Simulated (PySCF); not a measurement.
H$_{3}$Si (SMILES [SiH3-]), charge -1, singlet, at the geometry of the source list (in this run its highest filled SCF level lies above zero, so its values depend strongly on the basis, on diffuse functions most of all); PBE/def2-SVP (PySCF).

Input for PySCF:
```python
from pyscf import gto, scf, dft

mol = gto.M(
    atom='''
Si    0.21403400    0.21403400    0.21403400
H    -0.64210100   -0.64210100    1.07016900
H    -0.64210100    1.07016900   -0.64210100
H     1.07016900   -0.64210100   -0.64210100
''',
    basis='def2-svp',
    charge=-1,
    verbose=4,
)

mf = dft.RKS(mol)
mf.xc = 'pbe'
mf.kernel()
```

It wrote (shortened):

```
PySCF version 2.14.0

[INPUT] verbose = 4
[INPUT] num. atoms = 4
[INPUT] num. electrons = 18
[INPUT] charge = -1
[INPUT] spin (= nelec alpha-beta = 2S) = 0
[INPUT] symmetry False subgroup None
[INPUT] Mole.unit = angstrom
[INPUT] Symbol           X                Y                Z      unit          X                Y                Z       unit  Magmom
[INPUT]  1 Si     0.214034000000   0.214034000000   0.214034000000 AA    0.404465641345   0.404465641345   0.404465641345 Bohr   0.0
[INPUT]  2 H     -0.642101000000  -0.642101000000   1.070169000000 AA   -1.213395034309  -1.213395034309   2.022326317000 Bohr   0.0
[INPUT]  3 H     -0.642101000000   1.070169000000  -0.642101000000 AA   -1.213395034309   2.022326317000  -1.213395034309 Bohr   0.0
[INPUT]  4 H      1.070169000000  -0.642101000000  -0.642101000000 AA    2.022326317000  -1.213395034309  -1.213395034309 Bohr   0.0

nuclear repulsion = 15.643727459724
number of shells = 17
number of NR pGTOs = 57
number of NR cGTOs = 33
basis = def2-svp
ecp = {}

******** <class 'pyscf.dft.rks.RKS'> ********
method = RKS
initial guess = minao
damping factor = 0
level_shift factor = 0
DIIS = <class 'pyscf.scf.diis.CDIIS'>
diis_start_cycle = 1
diis_space = 8
diis_damp = 0
SCF conv_tol = 1e-09
SCF conv_tol_grad = None
SCF max_cycles = 50
direct_scf = True
direct_scf_tol = 1e-13
XC library pyscf.dft.libxc version 7.1.2
    S. Lehtola, C. Steigemann, M. J. T. Oliveira, and M. A. L. Marques,  SoftwareX 7, 1–5 (2018)
XC functionals = pbe
    J. P. Perdew, K. Burke, and M. Ernzerhof,  Phys. Rev. Lett. 77, 3865 (1996)
    J. P. Perdew, K. Burke, and M. Ernzerhof,  Phys. Rev. Lett. 78, 1396 (1997)
    J. P. Perdew, K. Burke, and M. Ernzerhof,  Phys. Rev. Lett. 77, 3865 (1996)
    J. P. Perdew, K. Burke, and M. Ernzerhof,  Phys. Rev. Lett. 78, 1396 (1997)
radial grids:
    Treutler-Ahlrichs [JCP 102, 346 (1995); DOI:10.1063/1.469408] (M4) radial grids

becke partition: Becke, JCP 88, 2547 (1988); DOI:10.1063/1.454033
pruning grids: <function nwchem_prune>
grids dens level: 3
symmetrized grids: False
atomic radii adjust function: <function treutler_atomic_radii_adjust>
small_rho_cutoff = 0
Set gradient conv threshold to 3.16228e-05
Initial guess from minao.
tot grids = 48608
init E= -290.79675641199
  HOMO = -0.181899068048313  LUMO = 0.00433722159939258  gap/eV = 5.06775
cycle= 1 E= -290.954612875418  delta_E= -0.158  |g|= 0.248  |ddm|= 1.71
  HOMO = 0.159584351762537  LUMO = 0.303567820740828  gap/eV = 3.91799
cycle= 2 E= -290.966903969291  delta_E= -0.0123  |g|= 0.22  |ddm|= 1.18
  HOMO = 0.107736958168729  LUMO = 0.266830443025903  gap/eV = 4.32915
cycle= 3 E= -290.987925374805  delta_E= -0.021  |g|= 0.0197  |ddm|= 0.543
  HOMO = 0.10594473963013  LUMO = 0.264458241555524  gap/eV = 4.31337
cycle= 4 E= -290.988072686297  delta_E= -0.000147  |g|= 0.00299  |ddm|= 0.0534
  HOMO = 0.105740391641395  LUMO = 0.26449882545254  gap/eV = 4.32004
cycle= 5 E= -290.988076655603  delta_E= -3.97e-06  |g|= 0.000411  |ddm|= 0.0116
  HOMO = 0.105686707591476  LUMO = 0.264496362929336  gap/eV = 4.32143
cycle= 6 E= -290.988076735691  delta_E= -8.01e-08  |g|= 7.16e-05  |ddm|= 0.00212
  HOMO = 0.105688885971872  LUMO = 0.264494866522672  gap/eV = 4.32133
cycle= 7 E= -290.988076738287  delta_E= -2.6e-09  |g|= 2.76e-06  |ddm|= 0.000296
  HOMO = 0.105688760040652  LUMO = 0.264494800553758  gap/eV = 4.32133
cycle= 8 E= -290.98807673829  delta_E= -3.24e-12  |g|= 1.05e-07  |ddm|= 4.72e-06
  HOMO = 0.105688711977279  LUMO = 0.264494781073458  gap/eV = 4.32133
Extra cycle  E= -290.988076738288  delta_E= 1.65e-12  |g|= 3.7e-08  |ddm|= 3.38e-07
converged SCF energy = -290.988076738288
```
